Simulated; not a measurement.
System: 2H MoTe₂. Method: PBE-D3(BJ) (plane waves, PAW).

Numerical settings: plane-wave cutoff 500 eV, 12×12×2 k mesh (along the axes of the cell as run), Fermi–Dirac smearing 0.05 eV, scalar-relativistic PAW data made under PBE.

Computed at the level's own relaxed cell.

### Question
What does this level give for the volume per atom, lattice parameter a and c axis length?

### Answer

* **volume per atom**: 24.18 Å³/atom
* **lattice parameter a**: 3.497 Å
* **c axis length**: 13.701 Å

Measured, for comparison: lattice constant a 3.518 Å, lattice parameter c 13.974 Å (300 K, no zero-point or thermal correction; as tabulated in arXiv:1605.07067). Computed (rounded) less measured: lattice constant a -0.6 %, lattice parameter c -2.0 %. A static lattice is as a rule a little smaller and stiffer than an uncorrected measurement, which narrows the difference in the lattice constant a, lattice parameter c and would widen misses of the other sign.

Note: a distance lies near a switch of the dispersion term, which can move the cell.

Spin–orbit coupling is not included.

Static lattice: no zero-point or thermal effects.

Computing time: around 2.8 core-minutes (rough).
